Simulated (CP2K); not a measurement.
# C3H8O (1-propanol): wB97X/cc-pVDZ

What is the energy change on altering one bond length of C3H8O (1-propanol) at wB97X/cc-pVDZ? 

Program for the calculation: CP2K 2026.2.

1 further run of the same task is left out (it didn't finish).

**What is known from experiment.**

The rotational constants of the Aa conformer, in which both the CCCO chain and the hydroxyl group are anti, are $A = 26401.4765 \pm 0.0025$ MHz, $B = 3802.15318 \pm 0.00036$ MHz and $C = 3549.45833 \pm 0.00049$ MHz in the ground state, from a fit of rotational spectra with Watson's A-reduced Hamiltonian in representation I$^r$ [1]. They include zero-point vibrational averaging, which typically puts such constants below those of the equilibrium structure by roughly 1 %, far more than the fitted uncertainties.

The dipole moment of the same conformer was measured through the Stark effect in a supersonic expansion, with a cavity Fourier transform microwave spectrometer; the components are $|\mu_a| = 0.3589 \pm 0.0007$ D and $|\mu_b| = 1.2820 \pm 0.0013$ D, with $\mu_c$ zero, and the total is $1.3312 \pm 0.0013$ D [1]. For the Ga conformer, with a gauche chain, a total of $1.4145 \pm 0.0017$ D is quoted from earlier Stark work [1]. The difference of 0.083 D is one between conformers, so each total needs a calculation at its own geometry.

Sources

[1] "Electric Dipole Moments from Stark Effect in Supersonic Expansion: n-Propanol, n-Butanol, and n-Butyl Cyanide" (2023, doi:10.3390/molecules28041692)

This is context; the session makes no direct comparison.

### 1 The system as given

C3H8O has 12 atoms, charge 0, and is taken as a singlet. As SMILES, `CCCO`. The coordinates come from a PBE0-D4/def2-TZVP relaxation. This is one conformer, not always the lowest.

Bond lengths: C1–C2 1.519 Å, C2–C3 1.516 Å, C3–O4 1.412 Å, C1–H5 1.094 Å, C1–H6 1.092 Å, C1–H7 1.093 Å, C2–H8 1.097 Å, C2–H9 1.094 Å, C3–H10 1.101 Å, C3–H11 1.094 Å, O4–H12 0.961 Å. Some angles: C1–C2–C3 112.3°, C2–C3–O4 113.3°, C1–C2–H8 109.7°, C1–C2–H9 110.5°, C3–C2–H8 109.0°, C3–C2–H9 108.6°, C2–C1–H5 111.3°, C2–C1–H6 111.4°, C2–C1–H7 111.1°, C2–C3–H10 109.8°.

### 2 A single-point energy at wB97X/cc-pVDZ

Input file calc.inp:

```
&GLOBAL
    PROJECT_NAME calc
    RUN_TYPE ENERGY
    PRINT_LEVEL MEDIUM
&END

&FORCE_EVAL
    METHOD Quickstep
    &DFT
        BASIS_SET_FILE_NAME ./cc_pvdz.basis
        POTENTIAL_FILE_NAME POTENTIAL
        &QS
            METHOD GAPW
            EPS_DEFAULT 1.0E-10
        &END
        &MGRID
            CUTOFF 280
            REL_CUTOFF 50
            NGRIDS 4
        &END
        &POISSON
            PERIODIC NONE
            POISSON_SOLVER MULTIPOLE
        &END
        &SCF
            SCF_GUESS ATOMIC
            EPS_SCF 1.0E-07
            MAX_SCF 150
            ADDED_MOS 5
            &DIAGONALIZATION
                ALGORITHM STANDARD
            &END
            &MIXING
                METHOD DIRECT_P_MIXING
                ALPHA 0.4
            &END
        &END
        &XC
            &XC_FUNCTIONAL
                &HYB_GGA_XC_WB97X
                &END
            &END
            &HF
                FRACTION 1.0
                &SCREENING
                    EPS_SCHWARZ 1.0E-10
                &END
                &INTERACTION_POTENTIAL
                    POTENTIAL_TYPE MIX_CL
                    SCALE_COULOMB 0.157706
                    SCALE_LONGRANGE 0.842294
                    OMEGA 0.3
                &END
                &MEMORY
                    MAX_MEMORY 1050
                &END
            &END
        &END
        &PRINT
            &MOMENTS
                PERIODIC F
                REFERENCE COM
                MAX_MOMENT 1
            &END
            &MO ON
                ENERGIES T
                OCCUPATION_NUMBERS T
                NDIGITS 6
                &EACH
                    QS_SCF 0
                &END
                ADD_LAST NUMERIC
            &END
            &LOWDIN ON
            &END
            &HIRSHFELD OFF
            &END
            &MO_MOLDEN ON
                NDIGITS 8
            &END
        &END
    &END
    &SUBSYS
        &CELL
            ABC 10.3 11.1 9.5
            PERIODIC NONE
        &END
        &COORD
            SCALED T
            C    0.40883010   0.61701351   0.46526316
            C    0.48719903   0.52463514   0.54708421
            C    0.58079126   0.45573423   0.45389474
            O    0.65851942   0.37281532   0.52867368
            H    0.35183981   0.57439189   0.38188421
            H    0.34148058   0.66538288   0.53365263
            H    0.47218932   0.68370721   0.41569474
            H    0.42139320   0.46051802   0.59848421
            H    0.54254854   0.56837387   0.63110526
            H    0.52694660   0.41054505   0.36889474
            H    0.64861650   0.51822072   0.40373684
            H    0.60214078   0.31629279   0.57478947
        &END
        &KIND C
            BASIS_SET cc-pVDZ
            POTENTIAL ALL
            LEBEDEV_GRID 194
            RADIAL_GRID 100
        &END
        &KIND O
            BASIS_SET cc-pVDZ
            POTENTIAL ALL
            LEBEDEV_GRID 194
            RADIAL_GRID 100
        &END
        &KIND H
            BASIS_SET cc-pVDZ
            POTENTIAL ALL
            LEBEDEV_GRID 194
            RADIAL_GRID 100
        &END
    &END
&END
```

The run is started by

```console
OMP_NUM_THREADS=1 cp2k.psmp calc.inp > calc.out
```

What it wrote:

```text
CP2K| version string:                                       CP2K version 2026.2
[...]
 GLOBAL| Method name                                                        CP2K
[...]
 GLOBAL| Run type                                                         ENERGY
[...]
 DFT| Spin restricted Kohn-Sham (RKS) calculation                            RKS
 DFT| Multiplicity                                                             1
[...]
 DFT| Charge                                                                   0
[...]
 FUNCTIONAL| HYB_GGA_XC_WB97X:
[...]
 QS| Method:                                                                GAPW
[...]
 QS| Density cutoff [a.u.]:                                                140.0
[...]
 QS| Relative density cutoff [a.u.]:                                        25.0
[...]
                             - Atoms:                                         12
[...]
                             - Spherical basis functions:                     96
[...]
 Number of electrons:                                                         34
[...]
     1 P_Mix/Diag. 0.40E+00    5.1     0.65534781      -195.3953494952 -1.95E+02
[...]
    16 DIIS/Diag.  0.32E-07    1.0     0.00000003      -194.3079687757  5.68E-14
  *** SCF run converged in    16 steps ***
[...]
  Overlap energy of the core charge distribution:               0.00000562984007
  Self energy of the core charge distribution:               -171.53215175597731
  Core Hamiltonian energy:                                    -24.23813407474183
  Hartree energy:                                              60.98835119930563
  Exchange-correlation energy:                                 -6.93148623430515
  Hartree-Fock Exchange energy:                                -8.68999273257388
[...]
                     Mulliken Population Analysis
 #  Atom  Element  Kind  Atomic population                           Net charge
       1     C        1          6.057410                             -0.057410
       2     C        1          6.100973                             -0.100973
       3     C        1          5.865041                              0.134959
       4     O        2          8.271959                             -0.271959
       5     H        3          0.971648                              0.028352
       6     H        3          0.968018                              0.031982
       7     H        3          0.968583                              0.031417
       8     H        3          0.990054                              0.009946
       9     H        3          0.971801                              0.028199
      10     H        3          0.996176                              0.003824
      11     H        3          0.973131                              0.026869
      12     H        3          0.865208                              0.134792
[...]
  Dipole moment [Debye]
    X= -0.1593826E+01 Y=  0.1409142E-01 Z=  0.9195807E-01  Total=      1.5965385
 ENERGY| Total FORCE_EVAL ( QS ) energy [hartree]           -194.307968775684657
[...]
```

Wall time 22 s (1 thread of Arm Neoverse V2, shared host); peak memory 0.65 GiB.

### 3 The distorted shape, same level

Input file gas.inp:

```
&GLOBAL
   PROJECT_NAME gas
   RUN_TYPE ENERGY
   PRINT_LEVEL MEDIUM
&END
&FORCE_EVAL
   METHOD QS
   &DFT
      BASIS_SET_FILE_NAME ./cc_pvdz.basis
      POTENTIAL_FILE_NAME POTENTIAL
      CHARGE 0
      MULTIPLICITY 1
      # Quickstep
      &QS
         METHOD GAPW
         EPS_DEFAULT 1.0E-10
      &END
      # plane-wave cutoff in Ry
      &MGRID
         CUTOFF 280
         REL_CUTOFF 50
         NGRIDS 4
      &END
      # isolated system
      &POISSON
         PERIODIC NONE
         POISSON_SOLVER MULTIPOLE
      &END
      # SCF settings
      &SCF
         SCF_GUESS ATOMIC
         EPS_SCF 1.0E-07
         MAX_SCF 100
         ADDED_MOS 3
         &DIAGONALIZATION
            ALGORITHM STANDARD
         &END
         &MIXING
            METHOD DIRECT_P_MIXING
            ALPHA 0.4
         &END
      &END
      # exchange and correlation
      &XC
         &XC_FUNCTIONAL
            &HYB_GGA_XC_WB97X
            &END
         &END
         # exact exchange
         &HF
            FRACTION 1.0
            &SCREENING
               EPS_SCHWARZ 1.0E-10
               SCREEN_ON_INITIAL_P F
            &END
            &INTERACTION_POTENTIAL
               POTENTIAL_TYPE MIX_CL
               SCALE_COULOMB 0.157706
               SCALE_LONGRANGE 0.842294
               OMEGA 0.3
            &END
            &MEMORY
               MAX_MEMORY 1050
            &END
         &END
      &END
      # extra output
      &PRINT
         &MOMENTS
            PERIODIC F
            REFERENCE COM
            MAX_MOMENT 1
         &END
         &MO ON
            ENERGIES T
            OCCUPATION_NUMBERS T
            NDIGITS 6
            &EACH
               QS_SCF 0
            &END
            ADD_LAST NUMERIC
         &END
         &LOWDIN ON
         &END
         &HIRSHFELD OFF
         &END
      &END
   &END
   &SUBSYS
      # vacuum box
      &CELL
         ABC [angstrom] 10.3 11.6 9.5
         PERIODIC NONE
      &END
      &COORD
         UNIT bohr
         C     -0.9534443     3.1012654    -1.1356876
         C      0.5719426     1.1635403     0.3331965
         C      2.3936386    -0.2817223    -1.3397780
         O      3.9065533    -2.0210262     0.0026834
         H     -2.0627135     2.2072360    -2.6325397
         H     -2.2643473     4.1158594     0.0920675
         H      0.2797910     4.5002297    -2.0255596
         H     -0.7089137    -0.1813778     1.2559498
         H      1.6492755     2.0810023     1.8415759
         H      1.3455965    -1.2296089    -2.8657319
         H      3.7138013     1.0289918    -2.2402325
         H      1.9313001    -4.1551298     1.4928836
      &END
      &TOPOLOGY
         &CENTER_COORDINATES
         &END
      &END
      &KIND C
         BASIS_SET cc-pVDZ
         POTENTIAL ALL
         LEBEDEV_GRID 194
         RADIAL_GRID 100
      &END
      &KIND O
         BASIS_SET cc-pVDZ
         POTENTIAL ALL
         LEBEDEV_GRID 194
         RADIAL_GRID 100
      &END
      &KIND H
         BASIS_SET cc-pVDZ
         POTENTIAL ALL
         LEBEDEV_GRID 194
         RADIAL_GRID 100
      &END
   &END
&END
```

The run is started by

```console
OMP_NUM_THREADS=1 cp2k.psmp -i gas.inp -o gas.out
```

What it wrote:

```text
CP2K| version string:                                       CP2K version 2026.2
[...]
 GLOBAL| Method name                                                        CP2K
[...]
 GLOBAL| Run type                                                         ENERGY
[...]
 DFT| Spin restricted Kohn-Sham (RKS) calculation                            RKS
 DFT| Multiplicity                                                             1
[...]
 DFT| Charge                                                                   0
[...]
 FUNCTIONAL| HYB_GGA_XC_WB97X:
[...]
 QS| Method:                                                                GAPW
[...]
 QS| Density cutoff [a.u.]:                                                140.0
[...]
 QS| Relative density cutoff [a.u.]:                                        25.0
[...]
                             - Atoms:                                         12
[...]
                             - Spherical basis functions:                     96
[...]
 Number of electrons:                                                         34
[...]
     1 P_Mix/Diag. 0.40E+00    5.3     0.64576368      -195.0255956376 -1.95E+02
[...]
    24 DIIS/Diag.  0.12E-06    1.3     0.00000005      -194.1649526502 -3.69E-13
  *** SCF run converged in    24 steps ***
[...]
  Overlap energy of the core charge distribution:               0.00000557797787
  Self energy of the core charge distribution:               -171.53215175597731
  Core Hamiltonian energy:                                    -24.73084225308306
  Hartree energy:                                              61.44084874598078
  Exchange-correlation energy:                                 -6.78756509579828
  Hartree-Fock Exchange energy:                                -8.62514906229454
[...]
                     Mulliken Population Analysis
 #  Atom  Element  Kind  Atomic population                           Net charge
       1     C        1          6.062129                             -0.062129
       2     C        1          6.079010                             -0.079010
       3     C        1          5.854564                              0.145436
       4     O        2          8.330969                             -0.330969
       5     H        3          0.971265                              0.028735
       6     H        3          0.967756                              0.032244
       7     H        3          0.969761                              0.030239
       8     H        3          0.994836                              0.005164
       9     H        3          0.970941                              0.029059
      10     H        3          0.988300                              0.011700
      11     H        3          0.956542                              0.043458
      12     H        3          0.853926                              0.146074
[...]
  Dipole moment [Debye]
    X= -0.1636969E+01 Y=  0.3017520E+00 Z= -0.1059337E+00  Total=      1.6679157
 ENERGY| Total FORCE_EVAL ( QS ) energy [hartree]           -194.164952650239570
[...]
```

It took 34 s on 1 thread of Arm Neoverse V2, shared host; peak memory 0.65 GiB.

### 4 Outcome

At wB97X/cc-pVDZ:

| quantity | value |
| --- | --- |
| first shape: total energy | -194.30797 Eh |
| first shape: dipole moment | 1.60 D |
| first shape: HOMO energy | -9.94 eV |
| first shape: LUMO energy | 4.06 eV |
| first shape: HOMO–LUMO gap | 14.00 eV |
| distorted shape: total energy | -194.16495 Eh |
| distorted shape: dipole moment | 1.67 D |
| distorted shape: HOMO energy | -9.80 eV |
| distorted shape: LUMO energy | -0.78 eV |
| distorted shape: HOMO–LUMO gap | 9.01 eV |
| energy change with the O4–H12 bond stretched from 0.961 to 1.729 Å | 3.892 eV |

In words: With the O4–H12 bond stretched from 0.961 to 1.729 Å the energy rises by 3.89 eV (375 kJ/mol). The first shape isn't relaxed at this level, so the change isn't measured from a minimum. A restricted reference can't describe the breaking bond well at this length.
